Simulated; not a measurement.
## Data sheet: AlNi (DFT)

AlNi:
```
CELL_PARAMETERS angstrom
      2.89322     0.00000     0.00000
      0.00000     2.89322     0.00000
      0.00000     0.00000     2.89322
ATOMIC_POSITIONS crystal
  Al 0.50000 0.50000 0.50000
  Ni 0.00000 0.00000 0.00000
```

Space group Pm-3m (No. 221), CsCl type; conventional cell a = 2.8932 Å, b = 2.8932 Å, c = 2.8932 Å, α = 90.00°, β = 90.00°, γ = 90.00°.

Method: PBE (plane waves, PAW). The cell and atoms are relaxed at this level. Other levels are named where they apply.

**Cell and energy**

```yaml
volume_per_atom: 12.11 Å³
density: 5.87 g/cm³
Formation energy from the elements (no fitted shifts): -0.65 eV/atom
```

**Electronic structure**

```yaml
electronic_character: metallic (no gap)
Density of states at the Fermi level: 0.43 states/eV per atom (mean over ±0.08 eV)
```

**Magnetism**

```yaml
magnetic_order: non-magnetic (starting moments vanished)
```

**Mechanics**

```yaml
Bulk modulus (Birch–Murnaghan fit): 159 GPa
Pressure derivative B′: 4.3
```

Measured values beside these (the calculation is for a static lattice, so differences also hold thermal and zero-point effects unless the basis says static lattice):

```tsv
quantity	measured	PBE	basis and source
a (Å)	2.882	2.893	static lattice; 0 K; as given in H. Levämäki, M. P. J. Punkkinen, K. Kokko et al., Physical Review B (2014), arXiv:1402.3671
B₀ (GPa)	156	159	room temperature; as given in arXiv:1910.09660
ΔH_f (eV/atom)	-0.64	-0.65	room temperature; 298 K; as given in Amanda Wang, Ryan Kingsbury, Matthew McDermott et al., Scientific Reports (2021), doi:10.1038/s41598-021-94550-5
```

Symmetry was held in the PBE relaxation. The workflow began spin-polarised and lost its moments. The references are the lowest solids computed at this level, not always the standard phases.

Potentials: the later of the program's two PAW sets.
